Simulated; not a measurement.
**Question.** Na (bcc (W type), Im-3m) is relaxed with PBEsol (plane waves, PAW). What lattice parameters of the conventional cell result?

**Answer.** a = 4.171 Å.

Measured, for comparison: a (Å) 4.214 [static lattice; 0 K; as given in Daniel Mejia-Rodriguez, S. B. Trickey, Physical review. B. (2018), arXiv:1807.09216] against 4.171. The calculation is for a static lattice.

The cell was relaxed with PBEsol under the symmetry of its start.

Potentials: the earlier of the program's two PAW sets. The files were generated under PBE; for other functionals the program regenerates the frozen cores, and for LDA and PBEsol the local potential too.
